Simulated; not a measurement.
**Where PBE holds and where it fails for rock-salt KI**

Programs: an electronic-structure code.

For which of these properties of rock-salt KI does PBE miss the measurement, in which direction and by how much: bulk modulus, band gap, high-frequency dielectric constant, static dielectric constant, zone-centre TO phonon frequency, elastic constant C11, elastic constant C44, formation enthalpy?

PBE is well off the measurement for the bulk modulus (-16.5 %, at least halved by r²SCAN); band gap (-2.45 eV); elastic constant C11 (-12.7 %); formation enthalpy (+0.196 eV/atom, at least halved by r²SCAN).  In between, or not called against an uncorrected reference: high-frequency dielectric constant (+5.7 %), static dielectric constant (+15.3 %), zone-centre TO phonon frequency (-12.9 %), elastic constant C44 (+2.7 %).

```tsv
property	PBE	LDA	r²SCAN	reference	PBE less reference
lattice constant a (Å)	7.182	6.818	7.092	–	–
bulk modulus (GPa)	10.6	16.0	12.4	12.7	-16.5 %
cohesive energy (eV/atom)	2.59	2.95	2.76	2.73	not scored
band gap (eV), at the measured cell, all with SOC	3.65	3.28	4.30	6.1*	-2.45 eV
electronic dielectric constant ε∞	2.80	3.12	2.73	2.65*	+5.7 %
static dielectric constant	5.88	5.05	5.00	5.1*	+15.3 %
Born effective charge (magnitude) (e)	1.16	1.11	1.12	–	–
zone-centre TO phonon frequency (cm⁻¹)	88	115	101	101*	-12.9 %
LO(Γ) frequency (cm⁻¹)	127	146	137	–	–
elastic constant C11 (GPa)	24.1	40.3	30.4	27.6*	-12.7 %
elastic constant C44 (GPa)	3.8	3.6	3.9	3.7*	+2.7 %
polycrystal shear modulus (GPa)	5.7	7.4	6.6	–	–
formation enthalpy (eV/atom)	-1.503	-1.493	-1.710	-1.699*	+0.196 eV/atom
```

Where no measured value is used, PBE differs from r²SCAN by +1.27 % in the lattice constant a; from r²SCAN by +3.6 % in the Born effective charge (magnitude); from r²SCAN by -7.3 % in the zone-centre LO phonon frequency; from r²SCAN by -13.6 % in the Voigt–Reuss–Hill shear modulus.

A star marks values at room or unstated temperature without corrections; heat and zero-point motion as a rule enlarge cells and lower moduli and gaps.

Low-temperature values still hold zero-point motion unless their source removed it.

Called well off clearly beyond 10.7 % for the bulk modulus, 0.85 eV for the band gap, 20 % for the high-frequency dielectric constant, 20 % for the static dielectric constant, 12.0 % for the zone-centre TO phonon frequency, 0.120 eV/atom for the formation enthalpy (bounds picked here from the quality of each reference); the elastic constant C11 is called against an uncorrected reference, since a correction would as a rule widen the miss or is far smaller.

Not scored: cohesive energy (sources at odds).

The references are measured values: bulk modulus low temperature, cohesive energy corrected to a static lattice, band gap unstated, high-frequency dielectric constant room temperature, unchecked, static dielectric constant unstated, zone-centre TO phonon frequency unstated, elastic constant C11 unstated, elastic constant C44 unstated, formation enthalpy room temperature, unchecked.

Unless a row names a cell, each level is at its own relaxed cell.

Density-functional gaps are differences of (generalised) Kohn–Sham levels.

The program's density-functional and Hartree–Fock values are scalar-relativistic unless marked +SOC, with PAW data made under PBE.

References as tabulated in Doll and Stoll (1998), arXiv:cond-mat/9801031; Stupka (2014), arXiv:1601.08107; Oses et al. (2018), arXiv:1811.08464; Aguado et al. (1998), arXiv:cond-mat/9809176 and others.
